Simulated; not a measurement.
With plane-wave PAW PBEsol, Ag in the fcc (Cu type) structure (Fm-3m) relaxes to a = 4.053 Å. Ag has 12 nearest neighbours from 2.87 Å (cuboctahedral).

Electronic character: metallic (no gap).

Measured, for comparison: a (Å) 4.062 [static lattice; 0 K; as given in Daniel Mejia-Rodriguez, S. B. Trickey, Physical review. B. (2018), arXiv:1807.09216] against 4.053. The calculation is for a static lattice.

Symmetry was held in the PBEsol relaxation. No spin polarisation was allowed. Spin–orbit coupling is left out wherever it is not named.

Potentials: the later of the program's two PAW sets.
